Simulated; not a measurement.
# BSiNH (doublet): inputs that go wrong

3 inputs are run for BSiNH (doublet) as typed; the log has to tell whether the result can be used and what must change.

Computed with an electronic-structure code, Gaussian basis. Level: the settings change from run to run.

19 further runs of the same task are left out: 6 that didn't finish, 13 set aside as unsound or not needed.

### Step 1. The system

The geometry is a PBE0/def2-TZVP stationary point (not a proven minimum).

4 atoms, charge 0, spin multiplicity 2.

Atoms are counted from 1 here; the program's logs count them from 0.

Bond lengths: B1–Si2 2.112 Å, Si2–N3 1.551 Å, N3–H4 0.998 Å. Angles: B1–Si2–N3 121.5°, Si2–N3–H4 175.3°.

### Step 2. Input 1

The input, in.yaml:

```yaml
crystal:
  periodic: [false, false, false]
  atoms:
    - {symbol: B, position_ang: [0.000000, -0.556516, 1.882798]}
    - {symbol: Si, position_ang: [0.000000, 0.426125, 0.012979]}
    - {symbol: N, position_ang: [0.000000, -0.366966, -1.319729]}
    - {symbol: H, position_ang: [0.000000, -0.805058, -2.216804]}
basis:
  gaussian: {orbitals: def2-SVP}
magnetization: {spin_polarized: false, initial_magnetization: 1}
correlation: {active_space: {ras: {orbitals: [6, 1, 37], electrons: 33, max_holes: 2, max_particles: 2}, fixed_orbitals: true}}
output: {forces: true}
```

Launch:

```sh
$ dft run in.yaml --threads 1 --pin off --events-out ev --progress --plain --max-ram 2393MiB
```

The log of the run:

```text
Functional definition: HF
  name "HF"
  cite "Fock, Z. Phys. 61, 126 (1930) doi:10.1007/BF01340294"
  parent pbe
  exchange = exact_x
  correlation = 0
505 factors; integrals over basis functions are off by at most 8.1e-4 eV
mean field evaluation 1: about -10015.9549 eV, gradient 4.1e1 eV
mean field evaluation 2: about -10015.9656 eV, gradient 4.1e1 eV
mean field evaluation 4: about -10020.8301 eV, gradient 6.5e0 eV
mean field evaluation 8: about -10021.2381 eV, gradient 9.0e-1 eV
mean field evaluation 16: about -10021.2615 eV, gradient 1.6e-6 eV
mean field evaluation 32: about -10021.2672 eV, gradient 8.9e-6 eV
mean field evaluation 64: about -10020.9453 eV, gradient 2.0e0 eV
mean field evaluation 96: about -10021.2587 eV, gradient 7.9e-1 eV
mean field evaluation 128: about -10017.6110 eV, gradient 1.6e1 eV
mean field evaluation 160: about -10021.2615 eV, gradient 2.6e-6 eV
mean field -10021.26722280 eV, -368.2747777792 hartree, gradient 5.4e-8 eV, S^2 0.750000; 13 other end points of the search recorded, 0 dependent functions left out
reference -10021.26722280 eV, -368.2747777792 hartree; 14, 13 occupied and 37, 38 virtual orbitals, 505 factors
Error: 33 electrons in 44 orbitals form no window around the highest filled level of the reference
```

It took 1.6 s on 1 thread of Intel Xeon 6975P-C, shared host.

**Diagnosis.** The run stopped with an error. The electron count of the restricted space is wrong. Fix: count the correlated electrons again.

### Step 3. Input 2

The input, in.yaml:

```yaml
crystal:
  periodic: [false, false, false]
  atoms:
    - {symbol: B, position_ang: [0.000000, -0.556516, 1.882798]}
    - {symbol: Si, position_ang: [0.000000, 0.426125, 0.012979]}
    - {symbol: N, position_ang: [0.000000, -0.366966, -1.319729]}
    - {symbol: H, position_ang: [0.000000, -0.805058, -2.216804]}
basis:
  gaussian: {orbitals: 6-31G, point_charges: [{charge: -1.00, position_ang: [2.780, 0.021, 0.673]}]}
magnetization: {spin_polarized: false, initial_magnetization: 1}
correlation: {method: sc_nevpt2, electrons: outside_noble_gas, active_space: {window: {electrons: 1, orbitals: 3}}}
scf: {lower_state_search: full}
nroots: 3
```

Launched as before.

The log of the run:

```text
Error: YAML parse error: error: line 13 column 1: unknown field `nroots`, expected one of crystal, accuracy, basis, kpoints, hamiltonian, magnetization, projection, total_charge, correlation, batch, efield, external_charges, scf, relax, neb, saddle, md, ramp, phonons, dielectric, real_time, elastic, magnetic_configurations, gw, evaluate, workflow, output, checkpoint, execution
  --> <input>:13:1
   |
11 | correlation: {method: sc_nevpt2, electrons: outside_noble_gas, ac…
12 | scf: {lower_state_search: full}
13 | nroots: 3
   | ^ unknown field `nroots`, expected one of crystal, accuracy, basis, kpoints, hamiltonian, magnetization, projection, total_charge, correlation, batch, efield, external_charges, scf, relax, neb, saddle, md, ramp, phonons, dielectric, real_time, elastic, magnetic_configurations, gw, evaluate, workflow, output, checkpoint, execution
```

Wall time 0.03 s (1 thread of Intel Xeon 6975P-C, shared host).

Diagnosis: The run was refused. The input holds a key that the program doesn't read here. Cure: remove it or spell it as the reference does.

### Step 4. Input 3

The input, in.yaml:

```yaml
crystal:
  periodic: [false, false, false]
  atoms:
    - {symbol: B, position_ang: [0.000000, -0.556516, 1.882798]}
    - {symbol: Si, position_ang: [0.000000, 0.426125, 0.012979]}
    - {symbol: N, position_ang: [0.000000, -0.366966, -1.319729]}
    - {symbol: H, position_ang: [0.000000, -0.805058, -2.216804]}
basis:
  gaussian: {orbitals: cc-pVDZ}
magnetization: {spin_polarized: false, initial_magnetization: 1}
correlation: {method: fic_mrcisd_q, electrons: outside_noble_gas}
```

Launched as before.

The log of the run:

```text
Error: this correlation method needs an active space: name one as the reference
```

Wall time 0.03 s (1 thread of Intel Xeon 6975P-C, shared host).

What is wrong: The run was refused. This method needs an active space and has none. To mend it, add an active_space block.

### Step 5. How the runs ended

```csv
input,level,ended,cause,time
1,CISD/def2-SVP,stopped by an error,the electron count of the restricted space is wrong,1.6 s
2,"NEVPT2(1,3)/6-31G",refused,the input holds a key that the program doesn't read here,0.03 s
3,'fic_mrcisd_q'/cc-pVDZ,refused,this method needs an active space and has none,0.03 s
```

1 stopped by an error, 2 refused.
